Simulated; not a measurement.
# BH₃ (triplet): the correlation ladder at a displaced geometry (v1), cc-pVDZ, part 2 of 2

Gaussian basis; cc-pVDZ, core rule «outside noble gas», up to 1 orbitals frozen.

## Step 8: CCSDT(Q) on UHF

in.yaml

```yaml
crystal:
  periodic: [false, false, false]
  atoms:
    - {symbol: B, position_ang: [-0.114206, -0.000529, 0.095527]}
    - {symbol: H, position_ang: [0.311271, 0.522407, -0.996565]}
    - {symbol: H, position_ang: [0.657304, 0.042583, 0.981331]}
    - {symbol: H, position_ang: [0.256375, -0.559318, -1.009377]}
basis:
  gaussian: {orbitals: cc-pVDZ}
magnetization: {spin_polarized: true, initial_magnetization: 2}
correlation: {method: ccsdt_q, electrons: outside_noble_gas}
```

Started as:

```sh
$ dft run in.yaml --threads 1 --pin off --events-out ev --progress --plain --max-ram 2393MiB
```

What it wrote:

```text
Functional definition: HF
  name "HF"
  cite "Fock, Z. Phys. 61, 126 (1930) doi:10.1007/BF01340294"
  parent pbe
  exchange = exact_x
  correlation = 0
530 factors; integrals over basis functions are off by at most 1.8e-7 eV
mean field evaluation 1: about -713.7208 eV, gradient 8.5e0 eV
mean field evaluation 2: about -713.7216 eV, gradient 8.5e0 eV
mean field evaluation 4: about -714.5728 eV, gradient 7.9e-1 eV
mean field evaluation 8: about -714.5870 eV, gradient 2.8e-3 eV
mean field -714.58704781 eV, -26.2605896425 hartree, gradient 2.4e-6 eV, S^2 2.006507; 0 other end points of the search recorded, 0 dependent functions left out
1 core orbitals not correlated: weight in the atoms' cores, before any rotation towards them, 1.000 or more for the frozen orbitals, at most 0.000 for the correlated occupied ones
reference -714.58704781 eV, -26.2605896425 hartree; 4, 2 occupied and 24, 26 virtual orbitals, 530 factors
second order -2.30563169 eV of doubles, -0.00000000 eV of singles
cycle   1  -2.74405431 eV  change   -4.4e-1 eV  update   4.7e-2
cycle   2  -2.95184503 eV  change   -2.1e-1 eV  update   1.9e-2
cycle   3  -2.96195994 eV  change   -1.0e-2 eV  update   5.1e-3
cycle   4  -2.96426110 eV  change   -2.3e-3 eV  update   1.9e-3
cycle   5  -2.96331534 eV  change    9.5e-4 eV  update   6.9e-4
cycle   6  -2.96336705 eV  change   -5.2e-5 eV  update   2.4e-4
cycle   7  -2.96356731 eV  change   -2.0e-4 eV  update   9.5e-5
cycle   8  -2.96353423 eV  change    3.3e-5 eV  update   3.3e-5
cycle   9  -2.96352040 eV  change    1.4e-5 eV  update   1.2e-5
cycle  10  -2.96352556 eV  change   -5.2e-6 eV  update   4.4e-6
cycle  11  -2.96352677 eV  change   -1.2e-6 eV  update   1.9e-6
cycle  12  -2.96352611 eV  change    6.6e-7 eV  update   7.6e-7
cycle  13  -2.96352549 eV  change    6.3e-7 eV  update   2.9e-7
perturbative correction -0.00121179 eV, -0.0000445325 hartree
Total energy: -717.55178509 eV, -26.3695417279 hartree
```

Wall time 2.6 s (1 thread of Intel Xeon Platinum 8259CL at 2.50GHz, shared host).

From the report: ⟨S²⟩ of the determinant 2.007 (pure triplet: 2.00); correlation -2.9647 eV; T1 0.009; largest double amplitude 0.03.

## Step 9: CASSCF and MRCISD+Q, 6 electrons in 7 orbitals

in.yaml, as its differences from that of step 8:

```diff
@@ -9,3 +9,3 @@
   gaussian: {orbitals: cc-pVDZ}
-magnetization: {spin_polarized: true, initial_magnetization: 2}
-correlation: {method: ccsdt_q, electrons: outside_noble_gas}
+magnetization: {spin_polarized: false, initial_magnetization: 2}
+correlation: {method: fic_mrcisd_q, electrons: outside_noble_gas, active_space: {window: {electrons: 6, orbitals: 7}, shells: [{species: B, l: s, shell: 2}, {species: B, l: p, shell: 2}, {species: H, l: s, shell: 1}]}}
```

Launched as before.

What it wrote:

```text
Functional definition: HF
  name "HF"
  cite "Fock, Z. Phys. 61, 126 (1930) doi:10.1007/BF01340294"
  parent pbe
  exchange = exact_x
  correlation = 0
530 factors; integrals over basis functions are off by at most 1.8e-7 eV
mean field evaluation 1: about -713.6365 eV, gradient 1.0e1 eV
mean field evaluation 2: about -713.6371 eV, gradient 1.0e1 eV
mean field evaluation 4: about -714.5127 eV, gradient 5.0e-1 eV
mean field evaluation 8: about -714.5153 eV, gradient 1.4e-4 eV
mean field -714.51534269 eV, -26.2579545279 hartree, gradient 1.3e-6 eV, S^2 2.000000; 0 other end points of the search recorded, 0 dependent functions left out
reference -714.51534269 eV, -26.2579545279 hartree; 5, 3 occupied and 24, 26 virtual orbitals, 530 factors
state -715.67232455 eV, -26.3004728270 hartree
contracted CI cycle   1: correlation 0.00000000 eV, 0.0000000000 hartree, residual 1.07e1 eV
contracted CI cycle   2: correlation -1.74433178 eV, -0.0641030106 hartree, residual 2.21e0 eV
contracted CI cycle   3: correlation -1.81379723 eV, -0.0666558187 hartree, residual 4.32e-1 eV
contracted CI cycle   4: correlation -1.81680933 eV, -0.0667665116 hartree, residual 1.03e-1 eV
contracted CI cycle   5: correlation -1.81696591 eV, -0.0667722657 hartree, residual 2.43e-2 eV
contracted CI cycle   6: correlation -1.81697447 eV, -0.0667725801 hartree, residual 5.63e-3 eV
contracted CI cycle   7: correlation -1.81697491 eV, -0.0667725963 hartree, residual 1.34e-3 eV
contracted CI cycle   8: correlation -1.81697493 eV, -0.0667725972 hartree, residual 3.13e-4 eV
state -715.67232455 eV, -26.3004728270 hartree; corrected -717.55044294 eV, -26.3694924049 hartree
Total energy: -717.55044294 eV, -26.3694924049 hartree
Checks for a lower state left out: starts, orbital_swaps
```

Run time: 2.2 s. Hardware: 1 thread of Intel Xeon Platinum 8259CL at 2.50GHz, shared host.

From the report: 1,225 determinants; active occupations 1.98, 1.97, 1.00, 1.00, 0.02, 0.02, 0.01.

## Step 10: CASSCF and NEVPT2, 6 electrons in 7 orbitals

in.yaml

```yaml
crystal:
  periodic: [false, false, false]
  atoms:
    - {symbol: B, position_ang: [-0.114206, -0.000529, 0.095527]}
    - {symbol: H, position_ang: [0.311271, 0.522407, -0.996565]}
    - {symbol: H, position_ang: [0.657304, 0.042583, 0.981331]}
    - {symbol: H, position_ang: [0.256375, -0.559318, -1.009377]}
basis:
  gaussian: {orbitals: cc-pVDZ}
magnetization: {spin_polarized: false, initial_magnetization: 2}
correlation: {method: sc_nevpt2, electrons: outside_noble_gas, active_space: {window: {electrons: 6, orbitals: 7}, shells: [{species: B, l: s, shell: 2}, {species: B, l: p, shell: 2}, {species: H, l: s, shell: 1}]}}
```

Launched as before.

What it wrote:

```text
Functional definition: HF
  name "HF"
  cite "Fock, Z. Phys. 61, 126 (1930) doi:10.1007/BF01340294"
  parent pbe
  exchange = exact_x
  correlation = 0
530 factors; integrals over basis functions are off by at most 1.8e-7 eV
mean field evaluation 1: about -713.6365 eV, gradient 1.0e1 eV
mean field evaluation 2: about -713.6371 eV, gradient 1.0e1 eV
mean field evaluation 4: about -714.5127 eV, gradient 5.0e-1 eV
mean field evaluation 8: about -714.5153 eV, gradient 1.4e-4 eV
mean field -714.51534269 eV, -26.2579545279 hartree, gradient 1.3e-6 eV, S^2 2.000000; 0 other end points of the search recorded, 0 dependent functions left out
reference -714.51534269 eV, -26.2579545279 hartree; 5, 3 occupied and 24, 26 virtual orbitals, 530 factors
state -715.67232455 eV, -26.3004728270 hartree
state -715.67232455 eV, -26.3004728270 hartree; corrected -717.05312401 eV, -26.3512162712 hartree
Total energy: -717.05312401 eV, -26.3512162712 hartree
Checks for a lower state left out: starts, orbital_swaps
```

Wall time 1.7 s (1 thread of Intel Xeon Platinum 8259CL at 2.50GHz, shared host).

From the report: 1,225 determinants; active occupations 1.98, 1.97, 1.00, 1.00, 0.02, 0.02, 0.01.

## Step 11: Full CI

in.yaml, as its differences from that of step 10:

```diff
@@ -10,2 +10,2 @@
 magnetization: {spin_polarized: false, initial_magnetization: 2}
-correlation: {method: sc_nevpt2, electrons: outside_noble_gas, active_space: {window: {electrons: 6, orbitals: 7}, shells: [{species: B, l: s, shell: 2}, {species: B, l: p, shell: 2}, {species: H, l: s, shell: 1}]}}
+correlation: {method: fci, electrons: outside_noble_gas}
```

The command is unchanged.

What it wrote:

```text
Functional definition: HF
  name "HF"
  cite "Fock, Z. Phys. 61, 126 (1930) doi:10.1007/BF01340294"
  parent pbe
  exchange = exact_x
  correlation = 0
530 factors; integrals over basis functions are off by at most 1.8e-7 eV
mean field evaluation 1: about -713.6365 eV, gradient 1.0e1 eV
mean field evaluation 2: about -713.6371 eV, gradient 1.0e1 eV
mean field evaluation 4: about -714.5127 eV, gradient 5.0e-1 eV
mean field evaluation 8: about -714.5153 eV, gradient 1.4e-4 eV
mean field -714.51534269 eV, -26.2579545279 hartree, gradient 1.3e-6 eV, S^2 2.000000; 0 other end points of the search recorded, 0 dependent functions left out
mean field evaluation 16: about -714.5868 eV, gradient 1.1e-1 eV
1 core orbitals not correlated: weight in the atoms' cores, before any rotation towards them, 1.000 or more for the frozen orbitals, at most 0.000 for the correlated occupied ones
reference -714.51534269 eV, -26.2579545279 hartree; 4, 2 occupied and 24, 26 virtual orbitals, 530 factors
state -717.55169656 eV, -26.3695384745 hartree
Total energy: -717.55169656 eV, -26.3695384745 hartree
```

Run time: 38 s. Hardware: 1 thread of Intel Xeon Platinum 8259CL at 2.50GHz, shared host; peak memory 0.85 GiB.

From the report: 10,732,176 determinants, symmetry A.

## Step 12: How many determinants matter

Natural occupations of the FCI state about the gap (report; correlated orbitals 1 to 10): 1.960, 1.951, 0.990, 0.989, 0.022, 0.020, 0.018, 0.009, 0.007, 0.006. The count of effectively unpaired electrons, Σ n²(2 − n)², is 2.02; a single determinant of this spin has 2.

## Step 13: Misses and costs

The yardstick is full CI for this spin, exact in this basis with these frozen cores. Rows without a time come out of other runs: HF, MP2 and CCSD of CCSD(T), CCSDT of CCSDT(Q), CASSCF and MRCISD of the multireference runs.

Differences are taken before rounding.

| method | energy from the lowest RHF (meV) | from FCI (meV) | time |
| --- | --- | --- | --- |
| RHF | 0.0 | +3036.4 |  |
| UHF | -71.7 | +2964.7 |  |
| RMP2 | -2380.7 | +655.7 |  |
| UMP2 | -2377.3 | +659.0 |  |
| CISD | -2901.0 | +135.4 | 0.36 s |
| RCCSD | -2965.9 | +70.5 |  |
| UCCSD | -2967.4 | +69.0 |  |
| RCCSD(T) | -3021.2 | +15.1 | 0.33 s |
| UCCSD(T) | -3021.5 | +14.9 | 0.33 s |
| BCCD(T) | -3021.1 | +15.3 | 0.45 s |
| RCCSDT | -3034.9 | +1.5 |  |
| UCCSDT | -3035.2 | +1.1 |  |
| RCCSDT(Q) | -3036.1 | +0.2 | 3.3 s |
| UCCSDT(Q) | -3036.4 | -0.1 | 2.6 s |
| CASSCF valence | -1157.0 | +1879.4 |  |
| NEVPT2 valence | -2537.8 | +498.6 | 1.7 s |
| MRCISD valence | -2974.0 | +62.4 |  |
| MRCISD+Q valence | -3035.1 | +1.3 | 2.2 s |
| FCI | -3036.4 | 0 | 38 s |

Among the levels timed on like hardware and quicker than the yardstick, those that no quicker one beats, quickest first: UCCSD(T) (0.33 s, +14.9 meV); MRCISD+Q valence (2.2 s, +1.3 meV); UCCSDT(Q) (2.6 s, -0.1 meV).

## Step 14: Outcome

This closing draws on all 2 parts.

| quantity | value |
| --- | --- |
| FCI below the RHF energy | -3.0364 eV |
| RMP2 from FCI | +655.7 meV |
| UMP2 from FCI | +659.0 meV |
| RCCSD from FCI | +70.5 meV |
| RCCSD(T) from FCI | +15.1 meV |
| UCCSD(T) from FCI | +14.9 meV |
| RCCSDT(Q) from FCI | +0.2 meV |
| UCCSDT(Q) from FCI | -0.1 meV |
| NEVPT2 valence from FCI | +498.6 meV |
| MRCISD+Q valence from FCI | +1.3 meV |
| levels within 1 kcal/mol (43 meV) | RCCSD(T), UCCSD(T), BCCD(T), RCCSDT, UCCSDT, RCCSDT(Q), UCCSDT(Q), MRCISD+Q valence |
| T1 diagnostic | 0.015 |
| effectively unpaired electrons | 2.02 |

What this shows: RCCSD(T) lands +15.1 meV from the yardstick (0.5 % of the correlation energy). One determinant dominates. Of the multireference levels listed MRCISD+Q valence comes nearest in total energy (+1.3 meV), which doesn't show that its space is the better one. These misses are within one basis, not against nature; the frozen cores of restricted and unrestricted runs differ, which can shift their rows.

For cost: UCCSDT(Q) gets within 0.1 meV in 2.6 s, where FCI took 38 s; the quickest level in the cost chart, UCCSD(T), takes 0.33 s and misses by 14.9 meV.
